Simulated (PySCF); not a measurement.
PySCF input (M06-2X/def2-TZVPD):

```python
from pyscf import gto, scf, dft

mol = gto.M(
    atom='''
    C    -0.02656740   -0.39643901    0.74037214
    N    -0.04025319    0.87186173    0.00009760
    C    -0.04739019   -0.39723479   -0.73890413
    H     0.88684478    1.28341918   -0.01317394
    H    -0.93332050   -0.60983971    1.29271705
    H    -0.96932769   -0.61121579   -1.26527787
    H     0.88822522   -0.70100522    1.23593203
    H     0.85309603   -0.70234775   -1.25968851
    ''',
    basis='def2-tzvpd',
    charge=1,
    spin=1,
    verbose=4,
)

mf = dft.UKS(mol, xc='m062x').density_fit(auxbasis='def2-universal-jkfit')
mf.grids.level = 4
mf.conv_tol = 1e-9
mf.max_cycle = 100
mf.max_memory = 1500
mf.kernel()
if not mf.converged:
    mf = mf.newton()
    mf.kernel(mf.make_rdm1())
for _ in range(2):
    mo, _, stable, _ = mf.stability(return_status=True)
    if stable:
        break
    mf.kernel(mf.make_rdm1(mo, mf.mo_occ))
mf.analyze()
```

Output:

```
PySCF version 2.14.0

[INPUT] verbose = 4
[INPUT] num. atoms = 8
[INPUT] num. electrons = 23
[INPUT] charge = 1
[INPUT] spin (= nelec alpha-beta = 2S) = 1
[INPUT] symmetry False subgroup None
[INPUT] Mole.unit = angstrom
[INPUT] Symbol           X                Y                Z      unit          X                Y                Z       unit  Magmom
[INPUT]  1 C     -0.026567400000  -0.396439010000   0.740372140000 AA   -0.050205109842  -0.749161153994   1.399100574858 Bohr   0.0
[INPUT]  2 N     -0.040253190000   0.871861730000   0.000097600000 AA   -0.076067504740   1.647579888189   0.000184437270 Bohr   0.0
[INPUT]  3 C     -0.047390190000  -0.397234790000  -0.738904130000 AA   -0.089554480091  -0.750664960249  -1.396326438010 Bohr   0.0
[INPUT]  4 H      0.886844780000   1.283419180000  -0.013173940000 AA    1.675893749200   2.425310753214  -0.024895138581 Bohr   0.0
[INPUT]  5 H     -0.933320500000  -0.609839710000   1.292717050000 AA   -1.763720131442  -1.152430031784   2.442881181056 Bohr   0.0
[INPUT]  6 H     -0.969327690000  -0.611215790000  -1.265277870000 AA   -1.831763859057  -1.155030446110  -2.391028645773 Bohr   0.0
[INPUT]  7 H      0.888225220000  -0.701005220000   1.235932030000 AA    1.678502402732  -1.324707877690   2.335573045278 Bohr   0.0
[INPUT]  8 H      0.853096030000  -0.702347750000  -1.259688510000 AA    1.612117854654  -1.327244891704  -2.380466286161 Bohr   0.0

nuclear repulsion = 76.2778222046106
number of shells = 64
number of NR pGTOs = 211
number of NR cGTOs = 156
basis = def2-tzvpd
ecp = {}

******** <class 'pyscf.df.df_jk.DFUKS'> ********
method = DFUKS
initial guess = minao
damping factor = 0
level_shift factor = 0
DIIS = <class 'pyscf.scf.diis.CDIIS'>
diis_start_cycle = 1
diis_space = 8
diis_damp = 0
SCF conv_tol = 1e-09
SCF conv_tol_grad = None
SCF max_cycles = 100
direct_scf = False
number electrons alpha = 12  beta = 11
XC library pyscf.dft.libxc version 7.1.2
    S. Lehtola, C. Steigemann, M. J. T. Oliveira, and M. A. L. Marques,  SoftwareX 7, 1–5 (2018)
XC functionals = m062x
    Y. Zhao and D. G. Truhlar,  Theor. Chem. Acc. 120, 215 (2008)
    Y. Zhao and D. G. Truhlar,  Theor. Chem. Acc. 120, 215 (2008)
radial grids:
    Treutler-Ahlrichs [JCP 102, 346 (1995); DOI:10.1063/1.469408] (M4) radial grids

becke partition: Becke, JCP 88, 2547 (1988); DOI:10.1063/1.454033
pruning grids: <function nwchem_prune>
grids dens level: 4
symmetrized grids: False
atomic radii adjust function: <function treutler_atomic_radii_adjust>
small_rho_cutoff = 0
Set gradient conv threshold to 3.16228e-05
tot grids = 163632
******** <class 'pyscf.df.df.DF'> ********
auxbasis = def2-universal-jkfit
init E= -134.338702510197
  alpha nocc = 12  HOMO = -0.29704069656259  LUMO = 0.0109599652554223
[...]
  beta  nocc = 11  HOMO = -0.669919231108888  LUMO = -0.406407577950532
  HOMO = -0.656119870756  LUMO = -0.406407577951  gap/eV = 6.79502
Extra cycle  E= -133.547209233143  delta_E= -2.46e-11  |g|= 7.69e-06  |ddm|= 1.46e-05
converged SCF energy = -133.547209233143  <S^2> = 0.7539854  2S+1 = 2.0039814
uhf_internal: lowest eigs of H = [0.15584417 0.17463625 0.27806014]
<class 'pyscf.df.df_jk.DFUKS'> wavefunction is stable in the internal stability analysis
**** SCF Summaries ****
Total Energy =                        -133.547209233143462
Nuclear Repulsion Energy =              76.277822204610587
One-electron Energy =                 -323.333379535995050
Two-electron Energy =                  113.508348098240987
Two-electron Coulomb Energy =          132.750500794090698
DFT Exchange-Correlation Energy =      -19.242152695849704
HOMO-LUMO gap [eV] =                     6.795017593470442
**** MO energy ****
                             alpha | beta                alpha | beta
MO #1   energy= -15.1249898713693  | -15.1134394082949  occ= 1 | 1
MO #2   energy= -10.8462475910842  | -10.8456927515034  occ= 1 | 1
MO #3   energy= -10.8457606713648  | -10.8452613450368  occ= 1 | 1
MO #4   energy= -1.38868572018534  | -1.36204748188509  occ= 1 | 1
MO #5   energy= -1.06041037596963  | -1.03042337428941  occ= 1 | 1
MO #6   energy= -0.978336022838832 | -0.968615667276431 occ= 1 | 1
MO #7   energy= -0.894404628620336 | -0.870507829663104 occ= 1 | 1
MO #8   energy= -0.83885485782934  | -0.801791816449359 occ= 1 | 1
MO #9   energy= -0.72723729312692  | -0.706672697316649 occ= 1 | 1
MO #10  energy= -0.707757009796715 | -0.690631212527277 occ= 1 | 1
MO #11  energy= -0.699441799327601 | -0.669919231108888 occ= 1 | 1
MO #12  energy= -0.656119870756058 | -0.406407577950532 occ= 1 | 0
MO #13  energy= -0.166090624716213 | -0.165136984096637 occ= 0 | 0
MO #14  energy= -0.135047070167028 | -0.135410280301548 occ= 0 | 0
MO #15  energy= -0.124751574547213 | -0.123590158542477 occ= 0 | 0
MO #16  energy= -0.11527738297928  | -0.115464510222542 occ= 0 | 0
MO #17  energy= -0.114597860728543 | -0.100246626875663 occ= 0 | 0
MO #18  energy= -0.0741899946437492 | -0.0734955940061647 occ= 0 | 0
MO #19  energy= -0.0487855980865146 | -0.0482366922287143 occ= 0 | 0
MO #20  energy= -0.0486175767654747 | -0.045484494219128 occ= 0 | 0
MO #21  energy= -0.0297985088797343 | -0.0294381807463769 occ= 0 | 0
MO #22  energy= -0.0233037360100313 | -0.0202955616402936 occ= 0 | 0
MO #23  energy= 0.00140551640765955 | 0.00176610138570851 occ= 0 | 0
MO #24  energy= 0.00222738657358622 | 0.00511157820916702 occ= 0 | 0
MO #25  energy= 0.0120357793240973 | 0.0147353711620379 occ= 0 | 0
MO #26  energy= 0.0254055590793851 | 0.0300544562908891 occ= 0 | 0
MO #27  energy= 0.0334288231368124 | 0.0330462219410996 occ= 0 | 0
MO #28  energy= 0.0341073414521977 | 0.0339782286049503 occ= 0 | 0
MO #29  energy= 0.0540695312894621 | 0.0565504398366282 occ= 0 | 0
MO #30  energy= 0.06460096380883   | 0.0642148472749762 occ= 0 | 0
MO #31  energy= 0.0843418679761484 | 0.0845398257444469 occ= 0 | 0
MO #32  energy= 0.0854128923223328 | 0.0860007768563833 occ= 0 | 0
MO #33  energy= 0.0962591653941954 | 0.0946541466683158 occ= 0 | 0
MO #34  energy= 0.13487208876377   | 0.140117501994324  occ= 0 | 0
MO #35  energy= 0.14419051380318   | 0.145799498560909  occ= 0 | 0
MO #36  energy= 0.152336425222504  | 0.151478072919154  occ= 0 | 0
MO #37  energy= 0.157100090919559  | 0.156830681847664  occ= 0 | 0
MO #38  energy= 0.164851501267618  | 0.166724582210446  occ= 0 | 0
MO #39  energy= 0.181028816071608  | 0.181093617975487  occ= 0 | 0
MO #40  energy= 0.183084833550434  | 0.182375735970982  occ= 0 | 0
MO #41  energy= 0.198561013926732  | 0.193739105735584  occ= 0 | 0
MO #42  energy= 0.201004310754034  | 0.201078465567881  occ= 0 | 0
MO #43  energy= 0.207372588201282  | 0.204264178342599  occ= 0 | 0
MO #44  energy= 0.215645358903936  | 0.210272710127159  occ= 0 | 0
MO #45  energy= 0.233014907436729  | 0.230227242911454  occ= 0 | 0
MO #46  energy= 0.242076498316123  | 0.23961750135983   occ= 0 | 0
MO #47  energy= 0.247528573336919  | 0.241203859989089  occ= 0 | 0
MO #48  energy= 0.250854243810378  | 0.253885118861078  occ= 0 | 0
MO #49  energy= 0.259503752778983  | 0.254388862856194  occ= 0 | 0
MO #50  energy= 0.287860294025027  | 0.289247242300294  occ= 0 | 0
MO #51  energy= 0.298241029745058  | 0.296946197498117  occ= 0 | 0
MO #52  energy= 0.30402389770178   | 0.297766380102095  occ= 0 | 0
MO #53  energy= 0.311631213225141  | 0.303077669608771  occ= 0 | 0
MO #54  energy= 0.315245175680005  | 0.319580635861513  occ= 0 | 0
MO #55  energy= 0.396554857758095  | 0.389391835384881  occ= 0 | 0
MO #56  energy= 0.406534845969343  | 0.404598768937606  occ= 0 | 0
MO #57  energy= 0.439200484246517  | 0.431864543767579  occ= 0 | 0
MO #58  energy= 0.450331827324601  | 0.446416241317053  occ= 0 | 0
MO #59  energy= 0.466832990152373  | 0.458769603084364  occ= 0 | 0
MO #60  energy= 0.49488234825992   | 0.492819919140551  occ= 0 | 0
MO #61  energy= 0.501876969085437  | 0.497067605217284  occ= 0 | 0
MO #62  energy= 0.51526230368406   | 0.515578759673452  occ= 0 | 0
MO #63  energy= 0.527235105811946  | 0.528031857268348  occ= 0 | 0
MO #64  energy= 0.538548457118572  | 0.53793008345272   occ= 0 | 0
MO #65  energy= 0.558710680643898  | 0.558023636405701  occ= 0 | 0
MO #66  energy= 0.561454168397723  | 0.560470970289986  occ= 0 | 0
MO #67  energy= 0.594667178332924  | 0.595187512052637  occ= 0 | 0
MO #68  energy= 0.618280122350636  | 0.616417387801417  occ= 0 | 0
MO #69  energy= 0.679318093818436  | 0.678385142953419  occ= 0 | 0
MO #70  energy= 0.710515291092962  | 0.709564152592842  occ= 0 | 0
MO #71  energy= 0.722632886829315  | 0.726000722670004  occ= 0 | 0
MO #72  energy= 0.80039288676677   | 0.798193531319077  occ= 0 | 0
MO #73  energy= 0.819450126645487  | 0.820029615774698  occ= 0 | 0
MO #74  energy= 0.887726590741366  | 0.888252702274666  occ= 0 | 0
MO #75  energy= 0.928507364892573  | 0.927566549930041  occ= 0 | 0
MO #76  energy= 0.951110613568285  | 0.953771308181801  occ= 0 | 0
MO #77  energy= 0.972002010554243  | 0.973745472313808  occ= 0 | 0
MO #78  energy= 0.981064697017655  | 0.982577678490357  occ= 0 | 0
MO #79  energy= 1.05381139219749   | 1.05472537277218   occ= 0 | 0
MO #80  energy= 1.14079854371824   | 1.14065242356821   occ= 0 | 0
MO #81  energy= 1.1650415393974    | 1.18254044108274   occ= 0 | 0
MO #82  energy= 1.22354649987414   | 1.23100339446641   occ= 0 | 0
MO #83  energy= 1.26635735794292   | 1.27225250572846   occ= 0 | 0
MO #84  energy= 1.38718702604149   | 1.39299953009475   occ= 0 | 0
MO #85  energy= 1.47046603794207   | 1.47676870301223   occ= 0 | 0
MO #86  energy= 1.51060233168564   | 1.5204210145294    occ= 0 | 0
MO #87  energy= 1.51846642506768   | 1.52114338964785   occ= 0 | 0
MO #88  energy= 1.54669449647172   | 1.54754321301185   occ= 0 | 0
MO #89  energy= 1.62260734607919   | 1.62532586582217   occ= 0 | 0
MO #90  energy= 1.64747777655512   | 1.65102513834832   occ= 0 | 0
MO #91  energy= 1.64963062912964   | 1.65287536463981   occ= 0 | 0
MO #92  energy= 1.65819291332982   | 1.65873735330165   occ= 0 | 0
MO #93  energy= 1.7425355147846    | 1.74506202793091   occ= 0 | 0
MO #94  energy= 1.74260876554154   | 1.74615930433383   occ= 0 | 0
MO #95  energy= 1.77567193017391   | 1.78088988171364   occ= 0 | 0
MO #96  energy= 1.83392185158637   | 1.83897740575943   occ= 0 | 0
MO #97  energy= 1.89950294099132   | 1.90232281269639   occ= 0 | 0
MO #98  energy= 1.99274704636153   | 1.99875586193553   occ= 0 | 0
MO #99  energy= 2.00407538139401   | 2.0152771913534    occ= 0 | 0
MO #100 energy= 2.05825808762811   | 2.06852375180819   occ= 0 | 0
MO #101 energy= 2.1029793433626    | 2.10653699790475   occ= 0 | 0
MO #102 energy= 2.10776124720458   | 2.11380016680841   occ= 0 | 0
MO #103 energy= 2.11295374879914   | 2.14559237536599   occ= 0 | 0
MO #104 energy= 2.28276628413657   | 2.28573376615994   occ= 0 | 0
[...]
```

This state (charge 1, doublet) is run at the relaxed geometry of the species with charge 0 and multiplicity 1.
